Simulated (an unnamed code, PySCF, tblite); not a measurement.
# Ladder of methods for the bulk modulus B0 of zinc-blende BP

Reference value: 176 GPa (measured, 0 K, zero-point effect removed, our sources range from 168 to 176; as tabulated in Goldzak et al. (2022), arXiv:2208.04865).

```json
[
 {"level (code)": "GFN1-xTB (tblite)", "value (GPa)": "164", "cell (Å³/atom)": "11.96"},
 {"level (code)": "LDA (unnamed code)", "value (GPa)": "176", "cell (Å³/atom)": "11.32"},
 {"level (code)": "BLYP (unnamed code)", "value (GPa)": "[?]", "cell (Å³/atom)": "12.13"},
 {"level (code)": "PBE (unnamed code)", "value (GPa)": "[?]", "cell (Å³/atom)": "11.76"},
 {"level (code)": "PBEsol (unnamed code)", "value (GPa)": "170", "cell (Å³/atom)": "11.54"},
 {"level (code)": "revPBE (unnamed code)", "value (GPa)": "[?]", "cell (Å³/atom)": "11.92"},
 {"level (code)": "PBE-D3(BJ) (unnamed code)", "value (GPa)": "170", "cell (Å³/atom)": "11.45"},
 {"level (code)": "PBE-D4 (unnamed code)", "value (GPa)": "171", "cell (Å³/atom)": "11.42"},
 {"level (code)": "r²SCAN (unnamed code)", "value (GPa)": "169", "cell (Å³/atom)": "11.67"},
 {"level (code)": "HSE06 (unnamed code)", "value (GPa)": "175", "cell (Å³/atom)": "11.57"},
 {"level (code)": "Hartree–Fock (unnamed code)", "value (GPa)": "175", "cell (Å³/atom)": "12.04"},
 {"level (code)": "MP2 (PySCF)", "value (GPa)": "[?]", "cell (Å³/atom)": "11.38"}
]
```

Problem. What belongs in the gaps?

Solution. 
- BLYP (unnamed code), value (GPa): 148
- PBE (unnamed code), value (GPa): 162
- revPBE (unnamed code), value (GPa): 157
- MP2 (PySCF), value (GPa): 182 ± 5

Errors against the reference: GFN1-xTB -6.8 %, LDA 0.0 %, BLYP -15.9 %, PBE -8.0 %, PBEsol -3.4 %, revPBE -10.8 %, PBE-D3(BJ) -3.4 %, PBE-D4 -2.8 %, r²SCAN -4.0 %, HSE06 -0.6 %, Hartree–Fock -0.6 %, MP2 +3.4 %.

Once the reference is moved by up to 4.8 % (a margin picked here for doubts on the reference and the settings) and values within 1.7 % count as equal, the nearest can be LDA (0.0 %), HSE06 (-0.6 %), Hartree–Fock (-0.6 %), PBE-D4 (-2.8 %), PBEsol (-3.4 %), PBE-D3(BJ) (-3.4 %), MP2 (+3.4 %), r²SCAN (-4.0 %) or GFN1-xTB (-6.8 %). Of all the levels in the table, BLYP (-15.9 %) misses by most.

A ± on a computed value is a rough bar: the spread of its extrapolation, a floor set from checks against published values, or a statistical error. GFN1-xTB: the method was fitted mainly to molecules. GFN1-xTB: the run uses a supercell at the zone centre in place of a k mesh. Each level is taken at its own relaxed cell. Cutoffs and k meshes differ between the levels. The unnamed code's density-functional and Hartree–Fock values are scalar-relativistic unless marked +SOC, with PAW data made under PBE.

Differences are worked out from the printed values.
